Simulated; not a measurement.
System: zinc-blende AlP. Method: r²SCAN0 (plane waves, PAW).

Numerical settings: plane-wave cutoff 520 eV, 8×8×8 k mesh, Fermi–Dirac smearing 0.01 eV, scalar-relativistic PAW data made under PBE.

Results at a series of volumes:

```csv
V (Å³/atom),E − E_lowest (meV/atom)
19.322,17.12
19.830,4.25
20.339,0.00
20.565,0.61
20.847,3.35
21.356,13.40
```

**Question.** Fit the third-order Birch–Murnaghan equation and give B0 and B′.

**Answer.** V0 = 20.359 Å³/atom, B0 = 95.3 GPa, B′ = 4.0 (fit to the energies at full precision).

Measured, for comparison: equilibrium volume per atom 20.25 Å³/atom (static lattice: zero-point anharmonic expansion removed; as tabulated in Mejia-Rodriguez and Trickey (2018), arXiv:1807.09216). Computed (rounded) less measured: equilibrium volume per atom +0.5 %.

It cost very roughly 5 core-minutes of CPU time.

The program is a quantum-chemistry and plane-wave code.
